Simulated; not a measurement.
In PBEsol (plane waves, PAW), Zr$_{2}$Cu in the MoSi2 or CaC2 type structure (I4/mmm) relaxes to a = 3.188 Å, c = 11.041 Å. Cu has 8 nearest neighbours from 2.82 Å (cubic). Its formation energy from the elements is -0.13 eV/atom, with no fitted shifts.

Electronic character: metallic (no gap).

The bulk modulus is 119 GPa.

Measured, for comparison: ΔH_f (eV/atom) -0.11 [room temperature; 298 K; as given in Amanda Wang, Ryan Kingsbury, Matthew McDermott et al., Scientific Reports (2021), doi:10.1038/s41598-021-94550-5] against -0.13. The calculation is for a static lattice.

The workflow started from an entry of the Crystallography Open Database (COD), which files this formula under 2 space groups. Its standing as an ambient phase is unchecked. The PBEsol relaxation kept the symmetry of its start; whether a distortion lowers the energy is not shown. The run is not spin-polarised. Axis ratios of metals converge slowly with the k-mesh, so a and c are less sure than the volume. The references are the lowest solids computed at this level, not always the standard phases. Scalar-relativistic: spin–orbit coupling is off unless named, which matters more the heavier the elements.

Potentials: the later of the program's two PAW sets.
